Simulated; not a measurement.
# SiHF (singlet): one geometry, many settings

What do other methods and options give for SiHF (singlet) at this geometry, and how long do they take?

Program: an electronic-structure code, Gaussian basis. Level of theory: the settings change from run to run. These are calculated values, not measurements.

37 further runs of the same task are left out: 14 for a known fault of the program, 12 that didn't finish, 11 set aside as unsound or not needed.

### 1 The geometry

The geometry is a PBE0/def2-TZVP stationary point (not a proven minimum) of the parent state, kept for this charge and spin.

3 atoms, charge 0, spin multiplicity 1.

Atoms are counted from 1 here; the program's logs count them from 0.

Bond lengths: Si1–F2 1.606 Å, Si1–H3 1.493 Å. Angles: F2–Si1–H3 114.0°.

### 2 NEVPT2(2,3)/cc-pVDZ

in.yaml reads:

```yaml
crystal:
  periodic: [false, false, false]
  atoms:
    - {symbol: Si, position_ang: [0.000000, -0.099697, 0.614355]}
    - {symbol: F, position_ang: [0.000000, 0.084478, -0.981128]}
    - {symbol: H, position_ang: [0.000000, 1.185681, 1.374490]}
basis:
  gaussian: {orbitals: cc-pVDZ, fitting: {mean_field: def2-universal-jkfit}}
correlation: {method: sc_nevpt2, electrons: outside_noble_gas, active_space: {window: {electrons: 2, orbitals: 3}}}
accuracy: high
output: {forces: true}
```

Run with:

```bash
> dft run in.yaml --threads 1 --pin off --events-out ev --progress --plain --max-ram 2393MiB
```

The log of the run:

```text
Functional definition: HF
  name "HF"
  cite "Fock, Z. Phys. 61, 126 (1930) doi:10.1007/BF01340294"
  parent pbe
  exchange = exact_x
  correlation = 0
223 factors; integrals over basis functions are off by at most 3.6e-1 eV
mean field evaluation 1: about -10582.3396 eV, gradient 2.4e1 eV
mean field evaluation 2: about -10583.0999 eV, gradient 1.6e1 eV
mean field evaluation 4: about -10583.4955 eV, gradient 3.4e-1 eV
mean field evaluation 8: about -10583.4969 eV, gradient 1.4e-8 eV
mean field -10583.49685166 eV, -388.9363355469 hartree, gradient 1.4e-8 eV, S^2 0.000000; 0 other end points of the search recorded, 0 dependent functions left out; unrestricted orbitals would lower it
reference -10583.49685166 eV, -388.9363355469 hartree; 12, 12 occupied and 25, 25 virtual orbitals, 223 factors
state -10584.30921613 eV, -388.9661893903 hartree
state -10584.30921613 eV, -388.9661893903 hartree; corrected -10591.00461982 eV, -389.2122409377 hartree
the calculation of the forces begins
Total energy: -10591.00461982 eV, -389.2122409377 hartree
Atom 0 at     0.000000    -0.099697     0.614355 Å, force    -0.000000    -2.458830     2.236064 eV/Å
Atom 1 at     0.000000     0.084478    -0.981128 Å, force    -0.000000     1.214784    -1.708736 eV/Å
Atom 2 at     0.000000     1.185681     1.374490 Å, force     0.000000     1.244047    -0.527329 eV/Å
Dipole moment:    -0.000000     0.111537     0.169467 e Å
```

Run time: 0.33 s. Hardware: 1 thread of Arm Neoverse V2, shared host.

From the report: 5 determinants; active occupations 1.90, 0.08, 0.02.

### 3 BCCD(T) on UHF/cc-pVDZ

in.yaml reads:

```yaml
crystal:
  periodic: [false, false, false]
  atoms:
    - {symbol: Si, position_ang: [0.000000, -0.099697, 0.614355]}
    - {symbol: F, position_ang: [0.000000, 0.084478, -0.981128]}
    - {symbol: H, position_ang: [0.000000, 1.185681, 1.374490]}
basis:
  gaussian: {orbitals: cc-pVDZ}
magnetization: {spin_polarized: true, initial_magnetization: 0}
correlation: {method: bccd_t, electrons: outside_noble_gas}
```

Launched as before.

The log of the run (excerpt; [...] marks lines left out):

```text
Functional definition: HF
  name "HF"
  cite "Fock, Z. Phys. 61, 126 (1930) doi:10.1007/BF01340294"
  parent pbe
[...]
357 factors; integrals over basis functions are off by at most 1.0e-3 eV
[...]
mean field -10583.61051573 eV, -388.9405126243 hartree, gradient 1.8e-6 eV, S^2 0.404459; 4 other end points of the search recorded, 0 dependent functions left out
determinant -10583.61051573 eV, -388.9405126243 hartree, with singles and doubles -10591.35633271 eV, -389.2251661479 hartree
determinant -10581.87692633 eV, -388.8768043887 hartree, with singles and doubles -10589.52682164 eV, -389.1579328564 hartree
6 core orbitals not correlated: weight in the atoms' cores, before any rotation towards them, 1.000 or more for the frozen orbitals, at most 0.000 for the correlated occupied ones
reference -10583.61051573 eV, -388.9405126243 hartree; 6, 6 occupied and 25, 25 virtual orbitals, 357 factors
second order -7.06208875 eV of doubles, -0.00000000 eV of singles
cycle   1  -7.80702819 eV  change   -6.1e-2 eV  update   3.5e-2
[...]
cycle  13  -7.78892908 eV  change    7.8e-6 eV  update   4.9e-6
perturbative correction -0.17980165 eV, -0.0066075889 hartree
Total energy: -10591.57924647 eV, -389.2333580774 hartree
```

Run time: 1.1 s. Hardware: 1 thread of Arm Neoverse V2, shared host.

From the report: ⟨S²⟩ of the determinant 0.404 (pure singlet: 0.00); correlation -7.9687 eV; largest double amplitude 0.11.

### 4 CASSCF(12,7)/cc-pVDZ

Changes to in.yaml since step 3:

```diff
@@ -8,3 +8,3 @@
   gaussian: {orbitals: cc-pVDZ}
-magnetization: {spin_polarized: true, initial_magnetization: 0}
-correlation: {method: bccd_t, electrons: outside_noble_gas}
+correlation: {active_space: {window: {electrons: 12, orbitals: 7}, states: [{multiplicity: 1, weights: [0.5, 1]}]}}
+output: {forces: true}
```

Launched as before.

The log of the run (excerpt; [...] marks lines left out):

```text
Functional definition: HF
  name "HF"
  cite "Fock, Z. Phys. 61, 126 (1930) doi:10.1007/BF01340294"
  parent pbe
[...]
655 factors; integrals over basis functions are off by at most 1.6e-7 eV
[...]
mean field -10583.49739610 eV, -388.9363555546 hartree, gradient 2.4e-6 eV, S^2 0.000000; 0 other end points of the search recorded, 0 dependent functions left out
reference -10583.49739610 eV, -388.9363555546 hartree; 12, 12 occupied and 25, 25 virtual orbitals, 655 factors
state -10583.56595923 eV, -388.9388752030 hartree
state -10580.73998211 eV, -388.8350224593 hartree
[...]
Total energy: -10581.68197448 eV, -388.8696400405 hartree
Atom 0 at     0.000000    -0.099697     0.614355 Å, force    -0.000000    -1.009138     1.430425 eV/Å
Atom 1 at     0.000000     0.084478    -0.981128 Å, force    -0.000000     0.493840    -1.309858 eV/Å
Atom 2 at     0.000000     1.185681     1.374490 Å, force    -0.000000     0.515298    -0.120567 eV/Å
Dipole moment:     0.000000     0.069897     0.309042 e Å
```

It took 0.84 s on 1 thread of Arm Neoverse V2, shared host.

From the report: 49 determinants; active occupations (of the averaged states) 2.00, 2.00, 2.00, 2.00, 2.00, 1.33, 0.68.

### 5 BCCD(T) on RHF/6-31G

in.yaml reads:

```yaml
crystal:
  periodic: [false, false, false]
  atoms:
    - {symbol: Si, position_ang: [0.000000, -0.099697, 0.614355]}
    - {symbol: F, position_ang: [0.000000, 0.084478, -0.981128]}
    - {symbol: H, position_ang: [0.000000, 1.185681, 1.374490]}
basis:
  gaussian: {orbitals: 6-31G}
magnetization: {spin_polarized: false}
correlation: {method: bccd_t, electrons: outside_noble_gas, diis_vectors: 1}
```

The command is unchanged.

The log of the run (excerpt; [...] marks lines left out):

```text
Functional definition: HF
  name "HF"
  cite "Fock, Z. Phys. 61, 126 (1930) doi:10.1007/BF01340294"
  parent pbe
[...]
247 factors; integrals over basis functions are off by at most 2.0e-4 eV
[...]
mean field -10581.31668187 eV, -388.8562157848 hartree, gradient 2.4e-6 eV, S^2 0.000000; 0 other end points of the search recorded, 0 dependent functions left out; unrestricted orbitals would lower it
6 core orbitals not correlated: weight in the atoms' cores, before any rotation towards them, 1.000 or more for the frozen orbitals, at most 0.000 for the correlated occupied ones
reference -10581.31668187 eV, -388.8562157848 hartree; 6, 6 occupied and 12, 12 virtual orbitals, 247 factors
second order -4.56366108 eV of doubles, -0.00000000 eV of singles
cycle   1  -4.59281357 eV  change   -2.9e-2 eV  update   8.4e-2
[...]
cycle  15  -4.86703561 eV  change    6.1e-6 eV  update   6.6e-6
perturbative correction -0.10553770 eV, -0.0038784389 hartree
Total energy: -10586.28925518 eV, -389.0389544834 hartree
```

Wall time 0.21 s (1 thread of Arm Neoverse V2, shared host).

From the report: correlation -4.9726 eV; largest double amplitude 0.10.

### 6 MRCISD+Q(4,2)/6-31G

Changes to in.yaml since step 5:

```diff
@@ -8,3 +8,2 @@
   gaussian: {orbitals: 6-31G}
-magnetization: {spin_polarized: false}
-correlation: {method: bccd_t, electrons: outside_noble_gas, diis_vectors: 1}
+correlation: {method: fic_mrcisd_q, electrons: outside_noble_gas, active_space: {window: {electrons: 4, orbitals: 2}}}
```

Same command.

The log of the run (excerpt; [...] marks lines left out):

```text
Functional definition: HF
  name "HF"
  cite "Fock, Z. Phys. 61, 126 (1930) doi:10.1007/BF01340294"
  parent pbe
[...]
247 factors; integrals over basis functions are off by at most 2.0e-4 eV
[...]
mean field -10581.31668187 eV, -388.8562157848 hartree, gradient 2.4e-6 eV, S^2 0.000000; 0 other end points of the search recorded, 0 dependent functions left out; unrestricted orbitals would lower it
reference -10581.31668187 eV, -388.8562157848 hartree; 12, 12 occupied and 12, 12 virtual orbitals, 247 factors
state -10581.31668187 eV, -388.8562157848 hartree
contracted CI cycle   1: correlation 0.00000000 eV, 0.0000000000 hartree, residual 2.17e1 eV
contracted CI cycle   2: correlation -4.28623374 eV, -0.1575161845 hartree, residual 3.76e0 eV
contracted CI cycle   3: correlation -4.53784328 eV, -0.1667626646 hartree, residual 1.50e0 eV
contracted CI cycle   4: correlation -4.57426768 eV, -0.1681012367 hartree, residual 4.38e-1 eV
contracted CI cycle   5: correlation -4.57875359 eV, -0.1682660908 hartree, residual 1.62e-1 eV
contracted CI cycle   6: correlation -4.57930414 eV, -0.1682863232 hartree, residual 7.08e-2 eV
contracted CI cycle   7: correlation -4.57941546 eV, -0.1682904141 hartree, residual 2.63e-2 eV
contracted CI cycle   8: correlation -4.57943056 eV, -0.1682909689 hartree, residual 1.01e-2 eV
contracted CI cycle   9: correlation -4.57943231 eV, -0.1682910335 hartree, residual 3.03e-3 eV
contracted CI cycle  10: correlation -4.57943248 eV, -0.1682910397 hartree, residual 9.49e-4 eV
state -10581.31668187 eV, -388.8562157848 hartree; corrected -10586.22085748 eV, -389.0364409142 hartree
WARN: 2 active orbitals are nearly empty or full. The corrections depend on them more than the energy does, and are more stable in an active space without them
Total energy: -10586.22085748 eV, -389.0364409142 hartree
```

Wall time 0.36 s (1 thread of Arm Neoverse V2, shared host).

From the report: 1 determinant; active occupations 2.00, 2.00. The report marks this result as in doubt.

### 7 MP2 on RHF/def2-mTZVP

in.yaml reads:

```yaml
crystal:
  periodic: [false, false, false]
  atoms:
    - {symbol: Si, position_ang: [0.000000, -0.099697, 0.614355]}
    - {symbol: F, position_ang: [0.000000, 0.084478, -0.981128]}
    - {symbol: H, position_ang: [0.000000, 1.185681, 1.374490]}
basis:
  gaussian: {orbitals: def2-mTZVP}
magnetization: {spin_polarized: false}
correlation: {method: mp2, electrons: outside_noble_gas}
output: {forces: true}
```

Launched as before.

The log of the run (excerpt; [...] marks lines left out):

```text
Functional definition: HF
  name "HF"
  cite "Fock, Z. Phys. 61, 126 (1930) doi:10.1007/BF01340294"
  parent pbe
[...]
366 factors; integrals over basis functions are off by at most 1.2e-3 eV
[...]
mean field -10584.82936501 eV, -388.9853045091 hartree, gradient 3.0e-6 eV, S^2 0.000000; 0 other end points of the search recorded, 0 dependent functions left out; unrestricted orbitals would lower it
[...]
6 core orbitals not correlated: weight in the atoms' cores, before any rotation towards them, 1.000 or more for the frozen orbitals, at most 0.000 for the correlated occupied ones
reference -10584.82936501 eV, -388.9853045091 hartree; 6, 6 occupied and 32, 32 virtual orbitals, 366 factors
second order -7.29840462 eV of doubles, -0.00000000 eV of singles
[...]
Total energy: -10592.12776963 eV, -389.2535159318 hartree
Atom 0 at     0.000000    -0.099697     0.614355 Å, force    -0.000000    -2.236249     1.034816 eV/Å
Atom 1 at     0.000000     0.084478    -0.981128 Å, force     0.000000     1.107387    -0.382672 eV/Å
Atom 2 at     0.000000     1.185681     1.374490 Å, force     0.000000     1.128862    -0.652144 eV/Å
Dipole moment:     0.000000     0.156958     0.186543 e Å
```

It took 0.27 s on 1 thread of Arm Neoverse V2, shared host.

### 8 BCCD on UHF/def2-SVP

in.yaml reads:

```yaml
crystal:
  periodic: [false, false, false]
  atoms:
    - {symbol: Si, position_ang: [0.000000, -0.099697, 0.614355]}
    - {symbol: F, position_ang: [0.000000, 0.084478, -0.981128]}
    - {symbol: H, position_ang: [0.000000, 1.185681, 1.374490]}
basis:
  gaussian: {orbitals: def2-SVP}
magnetization: {spin_polarized: true, initial_magnetization: 0}
correlation: {method: bccd, electrons: all}
accuracy: high
scf: {lower_state_search: full}
```

Launched as before.

The log of the run (excerpt; [...] marks lines left out):

```text
Functional definition: HF
  name "HF"
  cite "Fock, Z. Phys. 61, 126 (1930) doi:10.1007/BF01340294"
  parent pbe
[...]
637 factors; integrals over basis functions are off by at most 3.9e-9 eV
[...]
mean field -10578.85148994 eV, -388.7656216523 hartree, gradient 2.0e-8 eV, S^2 0.386574; 6 other end points of the search recorded, 0 dependent functions left out
determinant -10578.85148994 eV, -388.7656216523 hartree, with singles and doubles -10586.82953059 eV, -389.0588092386 hartree
determinant -10577.08458193 eV, -388.7006889806 hartree, with singles and doubles -10584.96166934 eV, -388.9901666034 hartree
reference -10578.85148994 eV, -388.7656216523 hartree; 12, 12 occupied and 25, 25 virtual orbitals, 637 factors
second order -7.31629533 eV of doubles, -0.00000000 eV of singles
cycle   1  -8.03383761 eV  change   -5.6e-2 eV  update   3.4e-2
[...]
cycle  27  -8.01272956 eV  change  -1.4e-10 eV  update  6.9e-10
Total energy: -10586.86421950 eV, -389.0600840323 hartree
```

Wall time 5.5 s (1 thread of Arm Neoverse V2, shared host).

From the report: ⟨S²⟩ of the determinant 0.387 (pure singlet: 0.00); correlation -8.0127 eV; largest double amplitude 0.11.

### 9 BCCD(T) on UHF/def2-SVPD

Changes to in.yaml since step 8:

```diff
@@ -7,6 +7,6 @@
 basis:
-  gaussian: {orbitals: def2-SVP}
+  gaussian: {orbitals: def2-SVPD}
 magnetization: {spin_polarized: true, initial_magnetization: 0}
-correlation: {method: bccd, electrons: all}
-accuracy: high
-scf: {lower_state_search: full}
+correlation: {method: bccd_t, electrons: outside_noble_gas}
+scf: {lower_state_search: light}
+output: {forces: true}
```

The command is unchanged.

The log of the run (excerpt; [...] marks lines left out):

```text
Functional definition: HF
  name "HF"
  cite "Fock, Z. Phys. 61, 126 (1930) doi:10.1007/BF01340294"
  parent pbe
[...]
530 factors; integrals over basis functions are off by at most 1.2e-3 eV
[...]
mean field -10579.16558428 eV, -388.7771644064 hartree, gradient 2.9e-6 eV, S^2 0.446812; 4 other end points of the search recorded, 0 dependent functions left out
determinant -10579.16558428 eV, -388.7771644064 hartree, with singles and doubles -10587.19289387 eV, -389.0721625925 hartree
determinant -10577.46835149 eV, -388.7147922518 hartree, with singles and doubles -10585.42320609 eV, -389.0071277664 hartree
6 core orbitals not correlated: weight in the atoms' cores, before any rotation towards them, 1.000 or more for the frozen orbitals, at most 0.000 for the correlated occupied ones
reference -10579.16558428 eV, -388.7771644064 hartree; 6, 6 occupied and 43, 43 virtual orbitals, 530 factors
second order -7.35637103 eV of doubles, -0.00000000 eV of singles
cycle   1  -8.07941838 eV  change   -2.3e-1 eV  update   4.8e-2
[...]
cycle  18  -8.08439162 eV  change    1.6e-6 eV  update   7.7e-7
perturbative correction -0.23141457 eV, -0.0085043287 hartree
[...]
Total energy: -10587.48139047 eV, -389.0827646473 hartree
Atom 0 at     0.000000    -0.099697     0.614355 Å, force     0.000000    -2.426711     2.187840 eV/Å
Atom 1 at     0.000000     0.084478    -0.981128 Å, force    -0.000000     1.200876    -1.660024 eV/Å
Atom 2 at     0.000000     1.185681     1.374490 Å, force    -0.000000     1.225835    -0.527815 eV/Å
Dipole moment:    -0.000000     0.140238     0.181163 e Å
```

Wall time 8.5 s (1 thread of Arm Neoverse V2, shared host); peak memory 0.3 GiB.

From the report: ⟨S²⟩ of the determinant 0.447 (pure singlet: 0.00); correlation -8.3158 eV; largest double amplitude 0.11.

### 10 CCSD(T) on UHF/aug-cc-pVDZ

in.yaml reads:

```yaml
crystal:
  periodic: [false, false, false]
  atoms:
    - {symbol: Si, position_ang: [0.000000, -0.099697, 0.614355]}
    - {symbol: F, position_ang: [0.000000, 0.084478, -0.981128]}
    - {symbol: H, position_ang: [0.000000, 1.185681, 1.374490]}
basis:
  gaussian: {orbitals: aug-cc-pVDZ}
magnetization: {spin_polarized: true, initial_magnetization: 0}
correlation: {method: ccsd_t, electrons: outside_noble_gas, diis_vectors: 2}
scf: {omitted_lower_state_checks: [cluster_reference]}
output: {forces: true}
```

The command is unchanged.

The log of the run (excerpt; [...] marks lines left out):

```text
Functional definition: HF
  name "HF"
  cite "Fock, Z. Phys. 61, 126 (1930) doi:10.1007/BF01340294"
  parent pbe
[...]
572 factors; integrals over basis functions are off by at most 7.1e-4 eV
[...]
mean field -10584.07722575 eV, -388.9576639013 hartree, gradient 5.5e-6 eV, S^2 0.433990; 2 other end points of the search recorded, 0 dependent functions left out
6 core orbitals not correlated: weight in the atoms' cores, before any rotation towards them, 1.000 or more for the frozen orbitals, at most 0.000 for the correlated occupied ones
reference -10584.07722575 eV, -388.9576639013 hartree; 6, 6 occupied and 47, 47 virtual orbitals, 572 factors
second order -7.63227698 eV of doubles, -0.00000000 eV of singles
cycle   1  -7.80172300 eV  change   -1.7e-1 eV  update   9.0e-2
[...]
cycle  34  -8.36924622 eV  change    1.7e-6 eV  update   6.4e-7
perturbative correction -0.22031442 eV, -0.0080964057 hartree
[...]
Total energy: -10592.66678640 eV, -389.2733244327 hartree
Atom 0 at     0.000000    -0.099697     0.614355 Å, force    -0.000001    -2.621830     2.165404 eV/Å
Atom 1 at     0.000000     0.084478    -0.981128 Å, force     0.000000     1.215204    -1.737874 eV/Å
Atom 2 at     0.000000     1.185681     1.374490 Å, force     0.000001     1.406626    -0.427531 eV/Å
Dipole moment:     0.000000     0.146401     0.176838 e Å
Checks for a lower state left out: cluster_reference
```

Wall time 9 s (1 thread of Arm Neoverse V2, shared host); peak memory 0.26 GiB.

From the report: ⟨S²⟩ of the determinant 0.434 (pure singlet: 0.00); correlation -8.5896 eV; T1 0.081; largest double amplitude 0.08.

### 11 The runs in one table

Where basis and cores are those of an earlier RCCSDT(Q)/cc-pVDZ run (-10591.6083 eV), and the state is the same kind, the miss against it is given. † marks a result that the program doubts.

```csv
level,correlated,functions,energy (eV),from RCCSDT(Q) (meV),time
"NEVPT2(2,3)/cc-pVDZ",outside noble gas,37,-10591.0046,603.7,0.33 s
BCCD(T) on UHF/cc-pVDZ,outside noble gas,37,-10591.5792,29.1,1.1 s
"CASSCF(12,7)/cc-pVDZ (mean of several states)",,37,-10581.6820,,0.84 s
BCCD(T) on RHF/6-31G,outside noble gas,24,-10586.2893,,0.21 s
"MRCISD+Q(4,2)/6-31G †",outside noble gas,24,-10586.2209,,0.36 s
MP2 on RHF/def2-mTZVP,outside noble gas,44,-10592.1278,,0.27 s
BCCD on UHF/def2-SVP,all,37,-10586.8642,,5.5 s
BCCD(T) on UHF/def2-SVPD,outside noble gas,55,-10587.4814,,8.5 s
CCSD(T) on UHF/aug-cc-pVDZ,outside noble gas,59,-10592.6668,,9 s
```

### 12 Outcome

| quantity | value |
| --- | --- |
| runs | 9 |
| quickest | BCCD(T) on RHF/6-31G, 0.21 s |
| slowest | CCSD(T) on UHF/aug-cc-pVDZ, 9 s |

In words: Total energies in different bases, with other cores or another treatment of relativity can't be set against each other. CCSD(T) on UHF/aug-cc-pVDZ took 43 times as long as BCCD(T) on RHF/6-31G; the jobs differ in more than the method. Among the correlated runs with a miss given, it spans +29 to +604 meV.
